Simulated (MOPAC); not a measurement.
A run for MOPAC: PM6 on CF, 2S+1 = 2, a point of a bond scan (R = 1.913 Å).

```
PM6 1SCF PRECISE CHARGE=0 UHF MS=0.5 THREADS=1
CF

C     -0.00000000 1    -0.00000000 1    -0.76527781 1
F      0.00000000 1     0.00000000 1     1.14791672 1
```

Program output:

```
*******************************************************************************
 **                                                                           **
 **                              MOPAC v23.2.5                                **
 **                                                                           **
 *******************************************************************************
 ** MOPAC's Digital Object Identifier: https://doi.org/10.5281/zenodo.6511958 **
 **                                                                           **
 ** Please cite the open-source release paper for use of this MOPAC version:  **
 ** J. E. Moussa and J. J. P. Stewart (2026)                                  **
 ** MOPAC: An open-source semiempirical molecular orbital program             **
 ** J. Open Source Softw., 11(119), 8025, https://doi.org/10.21105/joss.08025 **
 *******************************************************************************

                              PM6 CALCULATION RESULTS

 *******************************************************************************
 *  PM6        - The PM6 Hamiltonian to be used
 *  UHF        - UNRESTRICTED HARTREE-FOCK CALCULATION
 *
 *
 *
 *                 CHARGE ON SYSTEM = 0
 *
 *
 *
 *  MS=        - IN MECI, MAGNETIC COMPONENT OF SPIN =  0.5
 *  PRECISE    - TIGHTER CRITERIA TO BE USED
 *  1SCF       - DO 1 SCF AND THEN STOP
 *  THREADS=1  - MULTI-THREADING NOT USED
 *  T=         - A TIME OF 172800.0 SECONDS REQUESTED
 *  DUMP=N     - RESTART FILE WRITTEN EVERY 7200.0 SECONDS REQUESTED
 *******************************************************************************
PM6 1SCF PRECISE CHARGE=0 UHF MS=0.5 THREADS=1
 CF

   ATOM   CHEMICAL          X               Y               Z
  NUMBER   SYMBOL      (ANGSTROMS)     (ANGSTROMS)     (ANGSTROMS)

     1       C         -0.00000000  *  -0.00000000  *  -0.76527781  *
     2       F          0.00000000  *   0.00000000  *   1.14791672  *



          CARTESIAN COORDINATES

    NO.       ATOM           X           Y           Z

     1         C         -0.0000     -0.0000     -0.7653
     2         F          0.0000      0.0000      1.1479

 General Reference for PM6:
 "Optimization of Parameters for Semiempirical Methods V: Modification of NDDO Approximations
 and Application to 70 Elements", J. J. P. Stewart, J. Mol. Mod., 13, 1173-1213 (2007)
 URL: https://link.springer.com/article/10.1007/s00894-007-0233-4

           Empirical Formula: C F  =     2 atoms



      MOLECULAR POINT GROUP   :   C*v


          UHF CALCULATION, NO. OF ALPHA ELECTRONS =    6
                           NO. OF BETA  ELECTRONS =    5

 -------------------------------------------------------------------------------
 PM6 1SCF PRECISE CHARGE=0 UHF MS=0.5 THREADS=1
 CF



     1SCF WAS SPECIFIED, SO BFGS WAS NOT USED
     SCF FIELD WAS ACHIEVED


                              PM6 CALCULATION
                                                       MOPAC v23.2.5 Linux




          FINAL HEAT OF FORMATION =        124.50227 KCAL/MOL =     520.91748 KJ/MOL


          COSMO AREA              =         65.93 SQUARE ANGSTROMS
          COSMO VOLUME            =         47.27 CUBIC ANGSTROMS

          IONIZATION POTENTIAL    =         10.257687 EV
          ALPHA SOMO LUMO (EV)    =        -10.258 -1.464
          BETA  SOMO LUMO (EV)    =        -11.756 -0.777
          NO. OF ALPHA ELECTRONS  =          6
          NO. OF BETA  ELECTRONS  =          5
          MOLECULAR WEIGHT        =         31.0094         POINT GROUP:  C*v

          MOLECULAR DIMENSIONS (Angstroms)

            Atom       Atom       Distance
            F     2    C     1     1.91319
            F     2    C     1     0.00000
            C     1    F     2     0.00000


          SCF CALCULATIONS        =          1





   ATOM   CHEMICAL          X               Y               Z
  NUMBER   SYMBOL      (ANGSTROMS)     (ANGSTROMS)     (ANGSTROMS)

     1       C         -0.00000000  *  -0.00000000  *  -0.76527781  *
     2       F          0.00000000  *   0.00000000  *   1.14791672  *

                             CARTESIAN COORDINATES

   1    C       -0.000000000    -0.000000000    -0.765277810
   2    F        0.000000000     0.000000000     1.147916720


           Empirical Formula: C F  =     2 atoms



      MOLECULAR POINT GROUP   :   C*v


          ALPHA EIGENVALUES
 -35.86659 -18.93554 -13.17515 -13.09609 -11.87467 -10.25769  -1.46358  -0.38345


           BETA EIGENVALUES
 -36.02338 -18.19607 -13.00392 -12.98137 -11.75574  -0.77654   0.30180   0.50591


              NET ATOMIC CHARGES AND DIPOLE CONTRIBUTIONS

  ATOM NO.   TYPE          CHARGE      No. of ELECS.   s-Pop       p-Pop
    1          C           0.593573        3.4064     1.97625     1.43018
    2          F          -0.593573        7.5936     1.99687     5.59670
 DIPOLE           X         Y         Z       TOTAL
 POINT-CHG.     0.000     0.000    -5.455     5.455
 HYBRID         0.000     0.000     0.701     0.701
 SUM            0.000     0.000    -4.754     4.754


          ATOMIC ORBITAL ELECTRON POPULATIONS

     Atom    s        px        py        pz
    1  C   1.97625   1.00360   0.01195   0.41462
    2  F   1.99687   1.99640   1.98805   1.61225


                    (SZ)    =    0.500000
                    (S**2)  =    0.756867


          ATOMIC ORBITAL SPIN POPULATIONS

    Atom   Total    s     px     py     pz
         Atomic
    1  C  1.0618 -0.002  0.996  0.001  0.066
    2  F -0.0618 -0.000  0.004 -0.001 -0.064

 **********************
 *                    *
 * JOB ENDED NORMALLY *
 *                    *
 **********************




 == MOPAC DONE ==
```

The run finished.

Cost: about 0.010 core-seconds (a rough figure).
